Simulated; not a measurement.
Relaxed-ion elastic tensor of Cs (bcc (W type), Im-3m) in GPa (Voigt order), LDA (plane waves, PAW); density 2.31 g/cm³, 95.49 Å³ per atom.

|  | 1 | 2 | 3 | 4 | 5 | 6 |
|---|---|---|---|---|---|---|
| 1 | 2.8 | 2.3 | 2.3 | 0.0 | 0.0 | 0.0 |
| 2 | 2.3 | 2.8 | 2.3 | 0.0 | 0.0 | 0.0 |
| 3 | 2.3 | 2.3 | 2.8 | 0.0 | 0.0 | 0.0 |
| 4 | 0.0 | 0.0 | 0.0 | 1.9 | 0.0 | 0.0 |
| 5 | 0.0 | 0.0 | 0.0 | 0.0 | 1.9 | 0.0 |
| 6 | 0.0 | 0.0 | 0.0 | 0.0 | 0.0 | 1.9 |

Problem. Is the crystal mechanically stable?

Solution. Yes: the smallest eigenvalue of C is 0.5 GPa.

Problem. Work out the Voigt, Reuss and Hill averages.

Solution. K_V = 2.5, K_R = 2.5, K_H = 2.5; G_V = 1.3, G_R = 0.5, G_H = 0.9 GPa.

Problem. Give Young's modulus, Poisson's ratio, Pugh's ratio and the universal anisotropy index.

Solution. E = 9KG/(3K + G) = 2.4 GPa; ν = 0.34; K/G = 2.78 (ductile by the Pugh limit of 1.75); A_U = 5G_V/G_R + K_V/K_R − 6 = 6.93.

Problem. Estimate the sound speeds and the Debye temperature.

Solution. v_l = √((K + 4G/3)/ρ) = 1260 m/s, v_t = √(G/ρ) = 624 m/s, mean 700 m/s; Θ = (h/k)(3n/4πV)^(1/3) v_m = 45.6 K.

Problem. Give the Zener ratio and Young's modulus along [100], [110] and [111].

Solution. A = 2C44/(C11 − C12) = 7.64; 1/E = S11 − 2(S11 − S12 − S44/2)Γ with Γ = 0, 1/4, 1/3 gives 0.7, 2.0, 4.6 GPa.

Problem. Solve the Christoffel equation for the three sound speeds along [100], [110], [111].

Solution. Eigenvalues of C_ijkl n_j n_l equal ρv². In km/s, slowest first: [100] 0.92, 0.92, 1.11; [110] 0.33, 0.92, 1.40; [111] 0.59, 0.59, 1.48.

Symmetry was held in the LDA relaxation. The volume lies 13 % below the measured one (static lattice; 0 K; as given in Gábor I. Csonka, John P. Perdew, Adrienn Ruzsinszky et al., Physical Review B (2009), arXiv:0903.4037). As this level gives no gap, shear constants depend on the k-mesh and smearing (Fermi–Dirac, 0.1 eV here). Scalar-relativistic: spin–orbit coupling is off unless named, which matters more the heavier the elements.

Potentials: the earlier of the program's two PAW sets. The files were generated under PBE; for other functionals the program regenerates the frozen cores, and for LDA and PBEsol the local potential too.
